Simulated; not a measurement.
System: rock-salt CaTe. Method: HSE06 (PAW).

Run with plane-wave cutoff 460 eV, 8×8×8 k mesh, Fermi–Dirac smearing 0.01 eV, scalar-relativistic PAW data made under PBE.

Pressure at four volumes; x = ln(V/32.395 Å³). One pressure is withheld.

| V (Å³/atom) | x | P (GPa) |
|---|---|---|
| 30.776 | -0.0513 | 2.309 |
| 32.395 | 0.0000 | 0.056 |
| 33.205 | 0.0247 | -0.874 |
| 34.015 | 0.0488 | ? |

**Question.** Pass a parabola P(x) through the three rows shown, estimate the bulk modulus and its pressure derivative near zero pressure, and predict the withheld pressure.

**Answer.** Slopes between the rows: (0.056 − (2.309))/(0.0000 − (-0.0513)) = -43.92 and (-0.874 − (0.056))/(0.0247 − (0.0000)) = -37.65 GPa. Their difference over the span 0.0760 is c = 6.27/0.0760 = 82.5 GPa, so P(x) = 2.309 + (-43.92)(x − (-0.0513)) + 82.5 (x − (-0.0513))(x − (0.0000)). At the middle row B = −dP/dx = −[-43.92 + 82.5 × 0.0513] = 39.7 GPa, and B′ = dB/dP = 2c/B = 4.2. At x = 0.0488 the parabola gives -1.684 GPa; the run gives -1.693 GPa. The Birch–Murnaghan fit to the energies at all volumes has B0 = 39.4 GPa and B′ = 4.1.

Measured, for comparison: bulk modulus 41.8 GPa (temperature not stated, no zero-point or thermal correction; as tabulated in Roshan et al. (2021), arXiv:2110.13857). Computed (rounded) less measured: bulk modulus -6 %.

Spin–orbit coupling is not included.

The program is a code for electronic structure.
